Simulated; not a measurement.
**Question.** Na (bcc (W type), Im-3m) is relaxed with LDA (plane waves, PAW). What lattice parameters of the conventional cell result?

**Answer.** a = 4.053 Å.

Measured, for comparison: a (Å) 4.214 [static lattice; 0 K; as given in Daniel Mejia-Rodriguez, S. B. Trickey, Physical review. B. (2018), arXiv:1807.09216] against 4.053. The calculation is for a static lattice.

Symmetry was held in the LDA relaxation.

Potentials: the earlier of the program's two PAW sets. The files were generated under PBE; for other functionals the program regenerates the frozen cores, and for LDA and PBEsol the local potential too.
